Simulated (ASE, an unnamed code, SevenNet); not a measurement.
**Ladder of methods for the equilibrium lattice constant a of rock-salt NiO**

Reference value: 4.170 Å (measured, 5 K, zero-point motion not removed, pseudo-cubic cell; as tabulated in Yang et al. (2022), arXiv:2205.02972).

```tsv
level (code)	value (Å)	difference (%)
EMT (set for H, C, N, O) (ASE)	4.320	+3.60
SevenNet-l3i5	4.223	+1.27
PBE (unnamed code)	4.192	+0.53
PBE-D3(BJ) (unnamed code)	4.170	0.00
PBE+U (unnamed code)	4.255	+2.04
```

Leaving aside EMT (set for H, C, N, O) (doubt noted below): Once the reference is moved by up to 0.33 % (a margin picked here for doubts on the reference and the settings, and for temperature and zero-point motion) and values within 0.10 % count as equal, the nearest can be PBE-D3(BJ) (0.00 %) or PBE (+0.53 %). Farthest off among them: PBE+U (+2.04 %).

The measured value isn't corrected to a static lattice, so vibrations enter the comparison. A static lattice is as a rule a little smaller than the measured one. Spin-polarised runs: PBE (opposed moments), PBE-D3(BJ) (opposed moments), PBE+U (opposed moments). EMT (set for H, C, N, O): the source marks these parameters as not for serious use. PBE-D3(BJ): a distance lies near a switch of the dispersion term, which can move the cell. PBE+U: results with U depend on the projectors and the PAW data. PBE+U takes U_eff Ni 6.2 eV. Cutoffs and k meshes differ between the levels. The unnamed code's density-functional and Hartree–Fock values are scalar-relativistic unless marked +SOC, with PAW data made under PBE.

Empirical potentials (EMT (set for H, C, N, O)) are fitted to chosen data: where that held the value shown, agreement is built in, and what lay outside the fit can be far off. Machine-learned potentials (SevenNet-l3i5) are trained on DFT data: a solid inside that data is no test of them.

Differences are worked out from the printed values.

The unnamed code is a quantum-chemistry and plane-wave program.
